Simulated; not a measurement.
**H2Cl (doublet): correlated methods under varied settings at distance H1–H2 along a hydrogen transfer = 0.745 Å**

Aim: run H2Cl (doublet) at one geometry under a spread of methods and options, and see what each costs and gives.

Computed with an electronic-structure code, Gaussian basis. Level: the settings change from run to run.

6 further runs of the same task are left out: 1 for a mislabelled method, 3 that didn't finish, 2 set aside as unsound or not needed.

### Step 1. What is computed

The geometry derives from fragments relaxed apart (PBE0/def2-TZVP) and kept rigid, so it is no stationary point. A hydrogen atom is moved between rigid fragments.

3 atoms, charge 0, spin multiplicity 2.

Atoms are counted from 1 here; the program's logs count them from 0.

Bond lengths: H1–H2 0.745 Å.

### Step 2. CASCI(1,5)/6-31G*

Input file in.yaml:

```yaml
crystal:
  periodic: [false, false, false]
  atoms:
    - {symbol: H, position_ang: [0.000000, 0.000000, -1.141000]}
    - {symbol: H, position_ang: [0.000000, 0.000000, -0.396000]}
    - {symbol: Cl, position_ang: [0.000000, 0.000000, 1.537000]}
basis:
  gaussian: {orbitals: "6-31G*"}
magnetization: {spin_polarized: false, initial_magnetization: 1}
correlation: {active_space: {window: {electrons: 1, orbitals: 5}, fixed_orbitals: true, states: [{multiplicity: 2, weights: [1, 0.5, 0.5, 0.5]}], root: 0}}
```

Run with:

```console
> dft run in.yaml --threads 1 --pin off --events-out ev --progress --plain --max-ram 2393MiB
```

Log:

```text
Functional definition: HF
  name "HF"
  cite "Fock, Z. Phys. 61, 126 (1930) doi:10.1007/BF01340294"
  parent pbe
  exchange = exact_x
  correlation = 0
359 factors; integrals over basis functions are off by at most 4.7e-8 eV
mean field evaluation 1: about -12531.4648 eV, gradient 7.8e0 eV
mean field evaluation 2: about -12531.4650 eV, gradient 7.8e0 eV
mean field evaluation 4: about -12532.3544 eV, gradient 1.2e0 eV
mean field evaluation 8: about -12532.3821 eV, gradient 1.2e-4 eV
mean field evaluation 16: about -12532.0542 eV, gradient 1.1e-4 eV
mean field evaluation 32: about -12532.2071 eV, gradient 1.7e0 eV
mean field -12532.38211328 eV, -460.5565479094 hartree, gradient 8.9e-7 eV, S^2 0.750000; 7 other end points of the search recorded, 0 dependent functions left out
reference -12532.38211328 eV, -460.5565479094 hartree; 10, 9 occupied and 13, 14 virtual orbitals, 359 factors
state -12532.38211328 eV, -460.5565479094 hartree
state -12516.89848203 eV, -459.9875349560 hartree
state -12512.73272554 eV, -459.8344462286 hartree
state -12510.99430538 eV, -459.7705604662 hartree
Total energy: -12532.38211328 eV, -460.5565479094 hartree
```

Run time: 0.15 s. Hardware: 1 thread of Intel Xeon 6975P-C, shared host.

From the report: 3 determinants; active occupations (of the averaged states) 0.40, 0.20, 0.20, 0.20, 0.00. With so small a space the active step adds no correlation: the energy is the mean field's.

### Step 3. MRCISD+Q(relaxed)(3,3)/6-31++G**

Input file in.yaml:

```yaml
crystal:
  periodic: [false, false, false]
  atoms:
    - {symbol: H, position_ang: [0.000000, 0.000000, -1.141000]}
    - {symbol: H, position_ang: [0.000000, 0.000000, -0.396000]}
    - {symbol: Cl, position_ang: [0.000000, 0.000000, 1.537000]}
basis:
  gaussian: {orbitals: "6-31++G**", fitting: {mean_field: def2-universal-jkfit}}
magnetization: {spin_polarized: false, initial_magnetization: 1}
correlation: {method: fic_mrcisd_q_relaxed, electrons: outside_noble_gas, active_space: {window: {electrons: 3, orbitals: 3}}}
```

The command is unchanged.

Log, cut to the lines that bear on the results:

```text
Functional definition: HF
  name "HF"
  cite "Fock, Z. Phys. 61, 126 (1930) doi:10.1007/BF01340294"
  parent pbe
[...]
164 factors; integrals over basis functions are off by at most 2.5e-1 eV
[...]
mean field -12532.51602743 eV, -460.5614691636 hartree, gradient 1.0e-6 eV, S^2 0.750000; 7 other end points of the search recorded, 0 dependent functions left out
reference -12532.51602743 eV, -460.5614691636 hartree; 10, 9 occupied and 25, 26 virtual orbitals, 164 factors
state -12533.02082175 eV, -460.5800200126 hartree
contracted CI cycle   1: correlation 0.00000000 eV, 0.0000000000 hartree, residual 1.75e1 eV
contracted CI cycle   2: correlation -3.76804332 eV, -0.1384730378 hartree, residual 2.21e0 eV
contracted CI cycle   3: correlation -3.83933530 eV, -0.1410929698 hartree, residual 6.40e-1 eV
contracted CI cycle   4: correlation -3.84577280 eV, -0.1413295435 hartree, residual 1.79e-1 eV
contracted CI cycle   5: correlation -3.84636613 eV, -0.1413513481 hartree, residual 6.85e-2 eV
contracted CI cycle   6: correlation -3.84644894 eV, -0.1413543913 hartree, residual 2.95e-2 eV
contracted CI cycle   7: correlation -3.84646402 eV, -0.1413549454 hartree, residual 1.09e-2 eV
contracted CI cycle   8: correlation -3.84646616 eV, -0.1413550242 hartree, residual 3.72e-3 eV
contracted CI cycle   9: correlation -3.84646638 eV, -0.1413550324 hartree, residual 1.31e-3 eV
state -12533.02082175 eV, -460.5800200126 hartree; corrected -12537.07426259 eV, -460.7289812159 hartree
Total energy: -12537.07426259 eV, -460.7289812159 hartree
```

It took 0.48 s on 1 thread of Intel Xeon 6975P-C, shared host.

From the report: 9 determinants; active occupations 1.98, 1.00, 0.02.

### Step 4. CCSD on UHF/cc-pVTZ

Input file in.yaml:

```yaml
crystal:
  periodic: [false, false, false]
  atoms:
    - {symbol: H, position_ang: [0.000000, 0.000000, -1.141000]}
    - {symbol: H, position_ang: [0.000000, 0.000000, -0.396000]}
    - {symbol: Cl, position_ang: [0.000000, 0.000000, 1.537000]}
basis:
  gaussian: {orbitals: cc-pVTZ}
magnetization: {spin_polarized: true, initial_magnetization: 1}
correlation: {method: ccsd, electrons: valence}
```

Same command.

Log, cut to the lines that bear on the results:

```text
Functional definition: HF
  name "HF"
  cite "Fock, Z. Phys. 61, 126 (1930) doi:10.1007/BF01340294"
  parent pbe
[...]
343 factors; integrals over basis functions are off by at most 1.0e-3 eV
[...]
mean field -12533.69142382 eV, -460.6046641840 hartree, gradient 5.9e-6 eV, S^2 0.764334; 7 other end points of the search recorded, 0 dependent functions left out
determinant -12533.69142382 eV, -460.6046641840 hartree, with singles and doubles -12539.92326635 eV, -460.8336801733 hartree
determinant -12533.35229643 eV, -460.5922014824 hartree, with singles and doubles -12539.55179190 eV, -460.8200287389 hartree
determinant -12533.69142382 eV, -460.6046641840 hartree, with singles and doubles -12539.86215653 eV, -460.8314344285 hartree
determinant -12533.35229643 eV, -460.5922014824 hartree, with singles and doubles -12539.48536535 eV, -460.8175876083 hartree
5 core orbitals not correlated: weight in the atoms' cores, before any rotation towards them, 1.000 or more for the frozen orbitals, at most 0.000 for the correlated occupied ones
reference -12533.69142382 eV, -460.6046641840 hartree; 5, 4 occupied and 52, 53 virtual orbitals, 343 factors
second order -5.35852093 eV of doubles, -0.00000000 eV of singles
cycle   1  -6.17073278 eV  change   -6.8e-8 eV  update   2.6e-6
Total energy: -12539.86215660 eV, -460.8314344310 hartree
```

Wall time 2.5 s (1 thread of Intel Xeon 6975P-C, shared host).

From the report: ⟨S²⟩ of the determinant 0.764 (pure doublet: 0.75); correlation -6.1707 eV; T1 0.011; largest double amplitude 0.04.

### Step 5. CCSDT/6-31G

in.yaml, as its differences from that of step 4:

```diff
@@ -7,4 +7,7 @@
 basis:
-  gaussian: {orbitals: cc-pVTZ}
+  gaussian: {orbitals: 6-31G, fitting: {mean_field: def2-universal-jkfit}}
 magnetization: {spin_polarized: true, initial_magnetization: 1}
-correlation: {method: ccsd, electrons: valence}
+hamiltonian: {xc: {name: PBE}, pseudopotentials: {relativity: scalar}}
+correlation: {method: ccsdt, electrons: all}
+accuracy: high
+output: {forces: true}
```

The command is unchanged.

Log, cut to the lines that bear on the results:

```text
Functional definition: PBE
  name "PBE"
  cite "Perdew, Burke & Ernzerhof, Phys. Rev. Lett. 77, 3865 (1996) doi:10.1103/PhysRevLett.77.3865"
  parent pbe
[...]
164 factors; integrals over basis functions are off by at most 4.6e-2 eV
[...]
mean field -12580.73425979 eV, -462.3334565193 hartree, gradient 4.8e-8 eV, S^2 0.751282; 7 other end points of the search recorded, 0 dependent functions left out
reference -12566.01071197 eV, -461.7923761168 hartree; 10, 9 occupied and 7, 8 virtual orbitals, 164 factors
second order -1.38834954 eV of doubles, -0.23024168 eV of singles
cycle   1  -1.84720539 eV  change   -2.3e-1 eV  update   4.0e-2
[...]
cycle  18  -1.98018041 eV  change   4.4e-10 eV  update  6.2e-10
[...]
Total energy: -12567.99089237 eV, -461.8651464046 hartree
Relativity: scalar
Atom 0 at     0.000000     0.000000    -1.141000 Å, force    -0.000000    -0.000000    -0.448920 eV/Å
Atom 1 at     0.000000     0.000000    -0.396000 Å, force     0.000000    -0.000000    -0.463815 eV/Å
Atom 2 at     0.000000     0.000000     1.537000 Å, force    -0.000000     0.000000     0.912735 eV/Å
Dipole moment:     0.000000     0.000000    -0.111020 e Å
```

Run time: 6.5 s. Hardware: 1 thread of Intel Xeon 6975P-C, shared host.

From the report: ⟨S²⟩ of the determinant 0.751 (pure doublet: 0.75); correlation -1.9802 eV; T1 0.022; largest double amplitude 0.06. The orbitals are Kohn-Sham ones, so correlation energy and T1 don't compare with those on Hartree-Fock orbitals.

### Step 6. All runs side by side

Where basis and cores are those of an earlier UCCSDT(Q)/cc-pVTZ run (-12540.0615 eV), and the state is the same kind, the miss against it is given.

```tsv
level	correlated	functions	energy (eV)	from UCCSDT(Q) (meV)	time
CASCI(1,5)/6-31G* (lowest root of an average)		23	-12532.3821		0.15 s
MRCISD+Q(relaxed)(3,3)/6-31++G**	outside noble gas	35	-12537.0743		0.48 s
CCSD on UHF/cc-pVTZ	valence	62	-12539.8622	199.4	2.5 s
CCSDT/6-31G (on PBE orbitals, relativity set)	all	17	-12567.9909		6.5 s
```

### Step 7. Outcome

| quantity | value |
| --- | --- |
| runs | 4 |
| quickest | CASCI(1,5)/6-31G* (lowest root of an average), 0.15 s |
| slowest | CCSDT/6-31G (on PBE orbitals, relativity set), 6.5 s |

In words: Total energies in different bases, with other cores or another treatment of relativity can't be set against each other. CCSDT/6-31G (on PBE orbitals, relativity set) took 43 times as long as CASCI(1,5)/6-31G* (lowest root of an average); the jobs differ in more than the method.
